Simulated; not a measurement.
Cubic perovskite SrTiO3 (cubic form, which distorts at low temperature), treated with Hartree–Fock (plane waves, PAW).

Numerical settings: plane-wave cutoff 460 eV, 6×6×6 k mesh, Fermi–Dirac smearing 0.01 eV, no spin polarisation, scalar-relativistic PAW data made under PBE.

Response to compression and expansion:

```csv
V (Å³/atom),P (GPa),direct gap at Γ (eV),smallest gap on the k mesh (eV)
11.347,12.18,12.833,12.433
11.646,5.72,12.741,12.337
11.955,-0.15,12.641,12.236
12.243,-4.96,12.545,12.142
12.542,-9.35,12.443,12.044
```

The fundamental gap (12.24 eV at the equilibrium volume, on the SCF mesh) lies elsewhere than Γ–Γ.

Measured, for comparison: band gap 3.59 eV (zero-point renormalisation of 336 meV (experimental, the table's column) added back, indirect; as tabulated in Miglio et al. (2020), arXiv:2011.12765).

Note: the relaxation could not lower the start's symmetry, so the cell can be a saddle point above a distorted one.

Spin–orbit coupling is not included.

The program is a quantum-chemistry and plane-wave code.
